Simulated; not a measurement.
Problem. PtS2 (CdI2 type, P-3m1) is relaxed with LDA in a plane-wave PAW code. What lattice parameters of the conventional cell result?

Solution. a = 3.562 Å, c = 4.528 Å.

Problem. Give the free coordinates with the occupied sites.

Solution. In one choice of origin and axes:

```csv
atom,site,symmetry,x,y,z
Pt,1a,-3m.,0.0000,0.0000,0.0000
S,2d,3m.,0.3333,0.6667,0.2622
```

Problem. Is it a metal or does it have a gap at this level?

Solution. No gap at this level.

Measured, for comparison: gap (eV) 0.70 [bulk, cited; temperature not stated; as given in Two-dimensional noble-metal chalcogenides and phosphochalcogenides, Angew. Chem. Int. Ed. (2020), anie201914886, PMC7463173] against 0.00 (no spin–orbit coupling); a (Å) 3.542 [temperature not stated; as given in Torbjörn Björkman, The Journal of Chemical Physics (2014), arXiv:1406.2436] against 3.562; c (Å) 5.036 [temperature not stated; as given in Torbjörn Björkman, The Journal of Chemical Physics (2014), arXiv:1406.2436] against 4.528. The calculation is for a static lattice.

The cell was relaxed with LDA under the symmetry of its start; phonons on a q-mesh show no instability. The run is not spin-polarised. A crystal of weakly bound layers computed without a dispersion correction: the cell and the soft elastic constants depend strongly on that. Spin–orbit coupling is left out wherever it is not named.

Potentials: the later of the program's two PAW sets.
